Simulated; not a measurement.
# AlHO (singlet): wB97M-V, B2PLYP, RKS PBE0 over a scan of the distance Al1–H3, 6-31G, part 2 of 3

Gaussian basis; 6-31G, all electrons in the functionals, frozen cores in the correlation of double hybrids and RPA.

## Step 10: wB97M-V, 3.390 Å

Input file in.yaml:

```yaml
crystal:
  periodic: [false, false, false]
  atoms:
    - {symbol: Al, position_ang: [0.000000, 0.000000, -0.598751]}
    - {symbol: O, position_ang: [0.000000, 0.000000, -2.192499]}
    - {symbol: H, position_ang: [0.000000, 0.000000, 2.791249]}
basis:
  gaussian: {orbitals: 6-31G}
magnetization: {spin_polarized: true, initial_magnetization: 0}
hamiltonian: {xc: {name: wB97M-V}}
output: {orbitals: {seedname: orbitals}}
```

Started as:

```bash
$ dft run in.yaml --threads 1 --pin off --events-out ev --progress --plain --max-ram 2393MiB
```

Output, cut to the lines that bear on the results:

```text
Functional definition: wB97M-V
  name "wB97M-V"
  cite "Mardirossian & Head-Gordon, J. Chem. Phys. 144, 214110 (2016) doi:10.1063/1.4952647"
  cite "Becke, J. Chem. Phys. 107, 8554 (1997) doi:10.1063/1.475007"
  cite "Vydrov & Van Voorhis, J. Chem. Phys. 133, 244103 (2010) doi:10.1063/1.3521275"
  # Of w^i u^j: cxij and so on, Table III.
[...]
  gx(w, u) = 1 - cx + cx01*u + cx10*w
[...]
248 factors; integrals over basis functions are off by at most 2.7e-4 eV
121 factors; integrals over basis functions are off by at most 1.8e-5 eV
[...]
mean field -8653.49918139 eV, -318.0102293635 hartree, gradient 1.8e-5 eV, S^2 0.947151; 4 other end points of the search recorded, 0 dependent functions left out
reference -8653.49922329 eV, -318.0102309034 hartree; 11, 11 occupied and 13, 13 virtual orbitals, 248 factors
Total energy: -8653.49922329 eV, -318.0102309034 hartree
```

Wall time 12 s (1 thread of Arm Neoverse V1, shared host).

From the report: ⟨S²⟩ of the determinant 0.947 (pure singlet: 0.00). The determinant is far from a pure spin state, so its energy mixes those of several spin states (harmless only where they are near-degenerate, as at dissociation).

From 1.568 Å: +3.109 eV.

## Step 11: wB97M-V, 4.168 Å

Input file in.yaml:

```yaml
crystal:
  periodic: [false, false, false]
  atoms:
    - {symbol: Al, position_ang: [0.000000, 0.000000, -0.858084]}
    - {symbol: O, position_ang: [0.000000, 0.000000, -2.451832]}
    - {symbol: H, position_ang: [0.000000, 0.000000, 3.309916]}
basis:
  gaussian: {orbitals: 6-31G}
magnetization: {spin_polarized: true, initial_magnetization: 0}
hamiltonian: {xc: {name: wB97M-V}}
output: {orbitals: {seedname: orbitals}}
```

Same command.

Output, cut to the lines that bear on the results:

```text
Functional definition: wB97M-V
  name "wB97M-V"
  cite "Mardirossian & Head-Gordon, J. Chem. Phys. 144, 214110 (2016) doi:10.1063/1.4952647"
  cite "Becke, J. Chem. Phys. 107, 8554 (1997) doi:10.1063/1.475007"
  cite "Vydrov & Van Voorhis, J. Chem. Phys. 133, 244103 (2010) doi:10.1063/1.3521275"
  # Of w^i u^j: cxij and so on, Table III.
[...]
  gx(w, u) = 1 - cx + cx01*u + cx10*w
[...]
249 factors; integrals over basis functions are off by at most 1.3e-4 eV
121 factors; integrals over basis functions are off by at most 2.7e-5 eV
[...]
mean field -8653.43343495 eV, -318.0078132264 hartree, gradient 2.4e-5 eV, S^2 1.001535; 3 other end points of the search recorded, 0 dependent functions left out
reference -8653.43347874 eV, -318.0078148357 hartree; 11, 11 occupied and 13, 13 virtual orbitals, 249 factors
Total energy: -8653.43347874 eV, -318.0078148357 hartree
```

Run time: 16 s. Hardware: 1 thread of Arm Neoverse V1, shared host.

From the report: ⟨S²⟩ of the determinant 1.002 (pure singlet: 0.00). The determinant is far from a pure spin state, so its energy mixes those of several spin states (harmless only where they are near-degenerate, as at dissociation).

From 1.568 Å: +3.175 eV.

## Step 12: wB97M-V, 5.280 Å

Input file in.yaml:

```yaml
crystal:
  periodic: [false, false, false]
  atoms:
    - {symbol: Al, position_ang: [0.000000, 0.000000, -1.228751]}
    - {symbol: O, position_ang: [0.000000, 0.000000, -2.822499]}
    - {symbol: H, position_ang: [0.000000, 0.000000, 4.051249]}
basis:
  gaussian: {orbitals: 6-31G}
magnetization: {spin_polarized: true, initial_magnetization: 0}
hamiltonian: {xc: {name: wB97M-V}}
output: {orbitals: {seedname: orbitals}}
```

Same command.

Output, cut to the lines that bear on the results:

```text
Functional definition: wB97M-V
  name "wB97M-V"
  cite "Mardirossian & Head-Gordon, J. Chem. Phys. 144, 214110 (2016) doi:10.1063/1.4952647"
  cite "Becke, J. Chem. Phys. 107, 8554 (1997) doi:10.1063/1.475007"
  cite "Vydrov & Van Voorhis, J. Chem. Phys. 133, 244103 (2010) doi:10.1063/1.3521275"
  # Of w^i u^j: cxij and so on, Table III.
[...]
  gx(w, u) = 1 - cx + cx01*u + cx10*w
[...]
248 factors; integrals over basis functions are off by at most 3.3e-4 eV
121 factors; integrals over basis functions are off by at most 3.9e-5 eV
[...]
mean field -8653.41466951 eV, -318.0071236093 hartree, gradient 2.9e-5 eV, S^2 1.007314; 3 other end points of the search recorded, 0 dependent functions left out
reference -8653.41471501 eV, -318.0071252813 hartree; 11, 11 occupied and 13, 13 virtual orbitals, 248 factors
Total energy: -8653.41471501 eV, -318.0071252813 hartree
```

It took 9.5 s on 1 thread of Arm Neoverse V1, shared host.

From the report: ⟨S²⟩ of the determinant 1.007 (pure singlet: 0.00). The determinant is far from a pure spin state, so its energy mixes those of several spin states (harmless only where they are near-degenerate, as at dissociation).

From 1.568 Å: +3.194 eV.

## Step 13: B2PLYP, 1.245 Å

Input file in.yaml:

```yaml
crystal:
  periodic: [false, false, false]
  atoms:
    - {symbol: Al, position_ang: [0.000000, 0.000000, 0.116249]}
    - {symbol: O, position_ang: [0.000000, 0.000000, -1.477499]}
    - {symbol: H, position_ang: [0.000000, 0.000000, 1.361249]}
basis:
  gaussian: {orbitals: 6-31G}
hamiltonian: {xc: {name: B2PLYP}}
correlation: {electrons: outside_noble_gas}
```

Same command.

Output, cut to the lines that bear on the results:

```text
Functional definition: B2PLYP
  name "B2PLYP"
  cite "Grimme, J. Chem. Phys. 124, 034108 (2006) doi:10.1063/1.2148954"
  cite "Becke, Phys. Rev. A 38, 3098 (1988) doi:10.1103/PhysRevA.38.3098"
  cite "Lee, Yang & Parr, Phys. Rev. B 37, 785 (1988) doi:10.1103/PhysRevB.37.785"
[...]
248 factors; integrals over basis functions are off by at most 1.2e-4 eV
[...]
mean field -8649.00777834 eV, -317.8451733461 hartree, gradient 2.6e-6 eV, S^2 0.000000; 0 other end points of the search recorded, 0 dependent functions left out
6 core orbitals not correlated: weight in the atoms' cores, before any rotation towards them, 1.000 or more for the frozen orbitals, at most 0.000 for the correlated occupied ones
reference -8649.00790519 eV, -317.8451780075 hartree; 5, 5 occupied and 13, 13 virtual orbitals, 248 factors
second order -7.37791091 eV of doubles, -0.00000000 eV of singles
Total energy: -8650.99994113 eV, -317.9183839782 hartree
```

It took 0.67 s on 1 thread of Arm Neoverse V1, shared host.

## Step 14: B2PLYP, 1.417 Å

Input file in.yaml:

```yaml
crystal:
  periodic: [false, false, false]
  atoms:
    - {symbol: Al, position_ang: [0.000000, 0.000000, 0.058916]}
    - {symbol: O, position_ang: [0.000000, 0.000000, -1.534832]}
    - {symbol: H, position_ang: [0.000000, 0.000000, 1.475916]}
basis:
  gaussian: {orbitals: 6-31G}
hamiltonian: {xc: {name: B2PLYP}}
correlation: {electrons: outside_noble_gas}
```

Same command.

Output, cut to the lines that bear on the results:

```text
Functional definition: B2PLYP
  name "B2PLYP"
  cite "Grimme, J. Chem. Phys. 124, 034108 (2006) doi:10.1063/1.2148954"
  cite "Becke, Phys. Rev. A 38, 3098 (1988) doi:10.1103/PhysRevA.38.3098"
  cite "Lee, Yang & Parr, Phys. Rev. B 37, 785 (1988) doi:10.1103/PhysRevB.37.785"
[...]
248 factors; integrals over basis functions are off by at most 1.0e-4 eV
[...]
mean field -8650.01151543 eV, -317.8820600036 hartree, gradient 5.4e-7 eV, S^2 0.000000; 0 other end points of the search recorded, 0 dependent functions left out
6 core orbitals not correlated: weight in the atoms' cores, before any rotation towards them, 1.000 or more for the frozen orbitals, at most 0.000 for the correlated occupied ones
reference -8650.01164203 eV, -317.8820646561 hartree; 5, 5 occupied and 13, 13 virtual orbitals, 248 factors
second order -7.43649026 eV of doubles, -0.00000000 eV of singles
Total energy: -8652.01949440 eV, -317.9558518698 hartree
```

It took 0.7 s on 1 thread of Arm Neoverse V1, shared host.

## Step 15: B2PLYP, 1.568 Å

Input file in.yaml:

```yaml
crystal:
  periodic: [false, false, false]
  atoms:
    - {symbol: Al, position_ang: [0.000000, 0.000000, 0.008471]}
    - {symbol: O, position_ang: [0.000000, 0.000000, -1.585277]}
    - {symbol: H, position_ang: [0.000000, 0.000000, 1.576806]}
basis:
  gaussian: {orbitals: 6-31G}
hamiltonian: {xc: {name: B2PLYP}}
correlation: {electrons: outside_noble_gas}
```

Launched as before.

Output, cut to the lines that bear on the results:

```text
Functional definition: B2PLYP
  name "B2PLYP"
  cite "Grimme, J. Chem. Phys. 124, 034108 (2006) doi:10.1063/1.2148954"
  cite "Becke, Phys. Rev. A 38, 3098 (1988) doi:10.1103/PhysRevA.38.3098"
  cite "Lee, Yang & Parr, Phys. Rev. B 37, 785 (1988) doi:10.1103/PhysRevB.37.785"
[...]
248 factors; integrals over basis functions are off by at most 1.1e-4 eV
[...]
mean field -8650.21912138 eV, -317.8896893815 hartree, gradient 7.5e-6 eV, S^2 0.000000; 0 other end points of the search recorded, 0 dependent functions left out
6 core orbitals not correlated: weight in the atoms' cores, before any rotation towards them, 1.000 or more for the frozen orbitals, at most 0.000 for the correlated occupied ones
reference -8650.21924819 eV, -317.8896940419 hartree; 5, 5 occupied and 13, 13 virtual orbitals, 248 factors
second order -7.51029292 eV of doubles, -0.00000000 eV of singles
Total energy: -8652.24702728 eV, -317.9642135489 hartree
```

Run time: 0.66 s. Hardware: 1 thread of Arm Neoverse V1, shared host.

## Step 16: B2PLYP, 1.741 Å

Input file in.yaml:

```yaml
crystal:
  periodic: [false, false, false]
  atoms:
    - {symbol: Al, position_ang: [0.000000, 0.000000, -0.049084]}
    - {symbol: O, position_ang: [0.000000, 0.000000, -1.642832]}
    - {symbol: H, position_ang: [0.000000, 0.000000, 1.691916]}
basis:
  gaussian: {orbitals: 6-31G}
hamiltonian: {xc: {name: B2PLYP}}
correlation: {electrons: outside_noble_gas}
```

The command is unchanged.

Output, cut to the lines that bear on the results:

```text
Functional definition: B2PLYP
  name "B2PLYP"
  cite "Grimme, J. Chem. Phys. 124, 034108 (2006) doi:10.1063/1.2148954"
  cite "Becke, Phys. Rev. A 38, 3098 (1988) doi:10.1103/PhysRevA.38.3098"
  cite "Lee, Yang & Parr, Phys. Rev. B 37, 785 (1988) doi:10.1103/PhysRevB.37.785"
[...]
248 factors; integrals over basis functions are off by at most 1.0e-4 eV
[...]
mean field -8650.04280188 eV, -317.8832097596 hartree, gradient 2.6e-6 eV, S^2 0.000000; 0 other end points of the search recorded, 0 dependent functions left out
6 core orbitals not correlated: weight in the atoms' cores, before any rotation towards them, 1.000 or more for the frozen orbitals, at most 0.000 for the correlated occupied ones
reference -8650.04292999 eV, -317.8832144674 hartree; 5, 5 occupied and 13, 13 virtual orbitals, 248 factors
second order -7.61983534 eV of doubles, -0.00000000 eV of singles
Total energy: -8652.10028553 eV, -317.9588208891 hartree
```

Wall time 0.66 s (1 thread of Arm Neoverse V1, shared host).

From 1.568 Å: +0.147 eV.

## Step 17: B2PLYP, 1.916 Å

Input file in.yaml:

```yaml
crystal:
  periodic: [false, false, false]
  atoms:
    - {symbol: Al, position_ang: [0.000000, 0.000000, -0.107417]}
    - {symbol: O, position_ang: [0.000000, 0.000000, -1.701165]}
    - {symbol: H, position_ang: [0.000000, 0.000000, 1.808583]}
basis:
  gaussian: {orbitals: 6-31G}
hamiltonian: {xc: {name: B2PLYP}}
correlation: {electrons: outside_noble_gas}
```

Launched as before.

Output, cut to the lines that bear on the results:

```text
Functional definition: B2PLYP
  name "B2PLYP"
  cite "Grimme, J. Chem. Phys. 124, 034108 (2006) doi:10.1063/1.2148954"
  cite "Becke, Phys. Rev. A 38, 3098 (1988) doi:10.1103/PhysRevA.38.3098"
  cite "Lee, Yang & Parr, Phys. Rev. B 37, 785 (1988) doi:10.1103/PhysRevB.37.785"
[...]
248 factors; integrals over basis functions are off by at most 1.1e-4 eV
[...]
mean field -8649.63362693 eV, -317.8681728574 hartree, gradient 4.1e-6 eV, S^2 0.000000; 0 other end points of the search recorded, 0 dependent functions left out
6 core orbitals not correlated: weight in the atoms' cores, before any rotation towards them, 1.000 or more for the frozen orbitals, at most 0.000 for the correlated occupied ones
reference -8649.63375543 eV, -317.8681775797 hartree; 5, 5 occupied and 13, 13 virtual orbitals, 248 factors
second order -7.75751915 eV of doubles, -0.00000000 eV of singles
Total energy: -8651.72828560 eV, -317.9451501437 hartree
```

Run time: 0.66 s. Hardware: 1 thread of Arm Neoverse V1, shared host.

From 1.568 Å: +0.519 eV.

## Step 18: B2PLYP, 2.134 Å

Input file in.yaml:

```yaml
crystal:
  periodic: [false, false, false]
  atoms:
    - {symbol: Al, position_ang: [0.000000, 0.000000, -0.180084]}
    - {symbol: O, position_ang: [0.000000, 0.000000, -1.773832]}
    - {symbol: H, position_ang: [0.000000, 0.000000, 1.953916]}
basis:
  gaussian: {orbitals: 6-31G}
magnetization: {spin_polarized: true, initial_magnetization: 0}
hamiltonian: {xc: {name: B2PLYP}}
correlation: {electrons: outside_noble_gas}
```

Same command.

Output, cut to the lines that bear on the results:

```text
Functional definition: B2PLYP
  name "B2PLYP"
  cite "Grimme, J. Chem. Phys. 124, 034108 (2006) doi:10.1063/1.2148954"
  cite "Becke, Phys. Rev. A 38, 3098 (1988) doi:10.1103/PhysRevA.38.3098"
  cite "Lee, Yang & Parr, Phys. Rev. B 37, 785 (1988) doi:10.1103/PhysRevB.37.785"
[...]
248 factors; integrals over basis functions are off by at most 1.1e-4 eV
[...]
mean field -8648.99183035 eV, -317.8445872681 hartree, gradient 4.2e-6 eV, S^2 0.000000; 2 other end points of the search recorded, 0 dependent functions left out
6 core orbitals not correlated: weight in the atoms' cores, before any rotation towards them, 1.000 or more for the frozen orbitals, at most 0.000 for the correlated occupied ones
reference -8648.99195814 eV, -317.8445919644 hartree; 5, 5 occupied and 13, 13 virtual orbitals, 248 factors
second order -7.96511097 eV of doubles, -0.00000000 eV of singles
Total energy: -8651.14253810 eV, -317.9236243203 hartree
```

It took 1.1 s on 1 thread of Arm Neoverse V1, shared host.

From the report: ⟨S²⟩ of the determinant 0.000 (pure singlet: 0.00).

From 1.568 Å: +1.104 eV.

## Step 19: B2PLYP, 2.522 Å

Input file in.yaml:

```yaml
crystal:
  periodic: [false, false, false]
  atoms:
    - {symbol: Al, position_ang: [0.000000, 0.000000, -0.309417]}
    - {symbol: O, position_ang: [0.000000, 0.000000, -1.903165]}
    - {symbol: H, position_ang: [0.000000, 0.000000, 2.212583]}
basis:
  gaussian: {orbitals: 6-31G}
magnetization: {spin_polarized: true, initial_magnetization: 0}
hamiltonian: {xc: {name: B2PLYP}}
correlation: {electrons: outside_noble_gas}
```

The command is unchanged.

Output, cut to the lines that bear on the results:

```text
Functional definition: B2PLYP
  name "B2PLYP"
  cite "Grimme, J. Chem. Phys. 124, 034108 (2006) doi:10.1063/1.2148954"
  cite "Becke, Phys. Rev. A 38, 3098 (1988) doi:10.1103/PhysRevA.38.3098"
  cite "Lee, Yang & Parr, Phys. Rev. B 37, 785 (1988) doi:10.1103/PhysRevB.37.785"
[...]
248 factors; integrals over basis functions are off by at most 1.3e-4 eV
[...]
mean field -8648.04612834 eV, -317.8098333604 hartree, gradient 3.9e-6 eV, S^2 0.547329; 7 other end points of the search recorded, 0 dependent functions left out
6 core orbitals not correlated: weight in the atoms' cores, before any rotation towards them, 1.000 or more for the frozen orbitals, at most 0.000 for the correlated occupied ones
reference -8648.04625632 eV, -317.8098380636 hartree; 5, 5 occupied and 13, 13 virtual orbitals, 248 factors
second order -7.26896687 eV of doubles, -0.00000000 eV of singles
Total energy: -8650.00887738 eV, -317.8819630571 hartree
```

Wall time 3.1 s (1 thread of Arm Neoverse V1, shared host).

From the report: ⟨S²⟩ of the determinant 0.547 (pure singlet: 0.00). The determinant is far from a pure spin state, so its energy mixes those of several spin states (harmless only where they are near-degenerate, as at dissociation).

From 1.568 Å: +2.238 eV.

(Part 2 of 3 ends here.)
